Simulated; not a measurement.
Question: Ga2O3 in space group C2/m (No. 12; Pearson symbol mS20) is relaxed with the unnamed program at the r²SCAN level (PAW). What lattice parameters of the conventional cell result?

Answer: a = 12.254 Å, b = 3.039 Å, c = 5.808 Å, β = 103.8°.

Question: Give the free coordinates with the occupied sites.

Answer: In one choice of origin and axes:

```
atom  site  symmetry       x       y       z
----  ----  --------  ------  ------  ------
Ga      4i         m  0.1587  0.5000  0.3145
Ga      4i         m  0.0905  0.0000  0.7948
O       4i         m  0.4963  0.0000  0.2562
O       4i         m  0.1733  0.0000  0.5635
O       4i         m  0.1642  0.0000  0.1091
```

Question: Is it a metal or does it have a gap at this level?

Answer: A gap of 3.03 eV, indirect.

Measured, for comparison: gap (eV) 4.85 [ARPES, indirect, as cited; room temperature; as given in Kelsey A. Mengle, Guangsha Shi, Dylan Bayerl et al., Applied Physics Letters (2016), arXiv:1902.02681] against 3.03 (3.04 with spin–orbit coupling); HSE06 4.19. The calculation is for a static lattice.

The cell was relaxed with r²SCAN under the symmetry of its start. Spin–orbit coupling is left out wherever it is not named.

Potentials: the earlier of the program's two PAW sets. The files were generated under PBE; for other functionals the program regenerates the frozen cores, and for LDA and PBEsol the local potential too.
